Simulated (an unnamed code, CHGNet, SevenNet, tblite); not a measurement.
Elastic constant C11 of rock-salt PbTe: levels of theory against measurement

Reference value: 105 GPa (measured, temperature not stated, no zero-point or thermal correction; as tabulated in Oses et al. (2018), arXiv:1811.08464).

| level (code) | value (GPa) | cell (Å³/atom) |
|---|---|---|
| GFN2-xTB (tblite) | 226 | 31.02 |
| CHGNet 0.3.0 | 41.2 | 35.52 |
| CHGNet-r²SCAN | 33.6 | 34.99 |
| SevenNet-l3i5 | 99.6 | 35.41 |
| LDA (unnamed code) | ___ | 32.46 |
| PBE (unnamed code) | 104 | 35.44 |
| PBE+SOC (unnamed code) | 98.1 | 35.33 |
| PBEsol (unnamed code) | ___ | 33.43 |
| PBEsol+SOC (unnamed code) | ___ | 33.24 |
| r²SCAN (unnamed code) | 114 | 34.88 |
| B3LYP (VWN-RPA form) (unnamed code) | ___ | 36.98 |
| HSE06 (unnamed code) | 115 | 34.61 |

Q: Some entries are withheld; supply them.

A: 
- LDA (unnamed code), value (GPa): 137
- PBEsol (unnamed code), value (GPa): 126
- PBEsol+SOC (unnamed code), value (GPa): 119
- B3LYP (VWN-RPA form) (unnamed code), value (GPa): 92.6

Differences against the reference: GFN2-xTB +115 %, CHGNet 0.3.0 -61 %, CHGNet-r²SCAN -68 %, SevenNet-l3i5 -5.1 %, LDA +30 %, PBE -1.0 %, PBE+SOC -6.6 %, PBEsol +20 %, PBEsol+SOC +13.3 %, r²SCAN +8.6 %, B3LYP (VWN-RPA form) -11.8 %, HSE06 +9.5 %.

The reference's temperature isn't stated, so close values are not ranked against it. Off by more than 25 %, or 35 % on the side where a correction would as a rule narrow the miss (bounds picked here): GFN2-xTB (+115 %), CHGNet-r²SCAN (-68 %), CHGNet 0.3.0 (-61 %).

The reference isn't brought to a static lattice, while the calculations are for one, so the differences are not the levels' errors alone. A static lattice is as a rule stiffer than a warm one, by over a tenth in soft solids.  Density-functional levels without +SOC have no spin–orbit coupling. GFN2-xTB: the method was fitted mainly to molecules. GFN2-xTB: the run uses a supercell at the zone centre in place of a k mesh. PBE+SOC: the solid has no gap at this level, which affects its response. Each level is taken at its own relaxed cell. Cutoffs and k meshes differ between the levels. The unnamed code's density-functional and Hartree–Fock values are scalar-relativistic unless marked +SOC, with PAW data made under PBE.

Machine-learned potentials (CHGNet 0.3.0, CHGNet-r²SCAN, SevenNet-l3i5) are trained on DFT data: a solid inside that data is no test of them.

Differences are worked out from the printed values.
